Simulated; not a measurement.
# H₂O (singlet): trial inputs and their diagnosis at distance O1–H2 = 0.765 Å

2 inputs are run for H₂O (singlet) as typed; the log has to tell whether the result can be used and what must change.

Program: an electronic-structure code, Gaussian basis. Level of theory: the settings change from run to run. These are calculated values, not measurements.

### 1 The system

The geometry derives from a PBE0/def2-TZVP stationary point (not a proven minimum). One bond is set to the value named and the two fragments are kept rigid.

3 atoms, charge 0, spin multiplicity 1.

Atoms are counted from 1 here; the program's logs count them from 0.

Bond lengths: O1–H2 0.765 Å, O1–H3 0.960 Å. Angles: H2–O1–H3 105.1°.

Geometry (Å):

```
atom   x (Å)    y (Å)    z (Å)
  O1  0.0000  -0.0587  -0.0086
  H2  0.0000   0.4067  -0.6158
  H3  0.0000   0.5250   0.7529
```

### 2 Try 1

The input, in.yaml:

```yaml
crystal:
  periodic: [false, false, false]
  atoms:
    - {symbol: O, position_ang: [0.000000, -0.058697, -0.008638]}
    - {symbol: H, position_ang: [0.000000, 0.406689, -0.615796]}
    - {symbol: H, position_ang: [0.000000, 0.525031, 0.752912]}
basis:
  gaussian: {orbitals: 6-31G}
correlation: {method: sc_nevpt2, electrons: outside_noble_gas, active_space: {window: {electrons: 40, orbitals: 30}}}
```

Started as:

```sh
$ dft run in.yaml --threads 1 --pin off --events-out ev --progress --plain --max-ram 2393MiB
```

Standard output:

```text
Functional definition: HF
  name "HF"
  cite "Fock, Z. Phys. 61, 126 (1930) doi:10.1007/BF01340294"
  parent pbe
  exchange = exact_x
  correlation = 0
140 factors; integrals over basis functions are off by at most 5.1e-4 eV
mean field evaluation 1: about -2064.2594 eV, gradient 3.1e1 eV
mean field evaluation 2: about -2064.2592 eV, gradient 3.1e1 eV
mean field evaluation 4: about -2066.0147 eV, gradient 1.3e0 eV
mean field evaluation 8: about -2066.0199 eV, gradient 1.8e-3 eV
mean field -2066.01989412 eV, -75.9248307103 hartree, gradient 1.5e-6 eV, S^2 0.000000; 0 other end points of the search recorded, 0 dependent functions left out
reference -2066.01989412 eV, -75.9248307103 hartree; 5, 5 occupied and 8, 8 virtual orbitals, 140 factors
Error: 40 electrons in 30 orbitals form no window around the highest filled level of the reference
```

Run time: 0.06 s. Hardware: 1 thread of Intel Xeon Platinum 8488C, shared host.

Diagnosis: The run stopped with an error. The active window can't be built from these electrons and orbitals. Cure: choose counts that fit the spin, the electrons and the basis.

### 3 Try 2

The input, in.yaml:

```yaml
crystal:
  periodic: [false, false, false]
  atoms:
    - {symbol: O, position_ang: [0.000000, -0.058697, -0.008638]}
    - {symbol: H, position_ang: [0.000000, 0.406689, -0.615796]}
    - {symbol: H, position_ang: [0.000000, 0.525031, 0.752912]}
basis:
  gaussian: {orbitals: def2-SVPD}
correlation: {method: sc_nevpt2, electrons: valence, active_space: {window: {electrons: 2, orbitals: 2}, places: [1, 2]}}
```

Same command.

Standard output:

```text
Error: invalid value for `correlation.active_space`: name one of window, places and ras
```

Wall time 0.03 s (1 thread of Intel Xeon Platinum 8488C, shared host).

Diagnosis: The run was refused. The active space is defined twice. To mend it, keep one definition.

### 4 How the runs ended

```
try                  level                ended                                                               cause    time
  1    NEVPT2(40,30)/6-31G  stopped by an error  the active window can't be built from these electrons and orbitals  0.06 s
  2  NEVPT2(2,2)/def2-SVPD              refused                                   the active space is defined twice  0.03 s
```

1 stopped by an error, 1 refused.
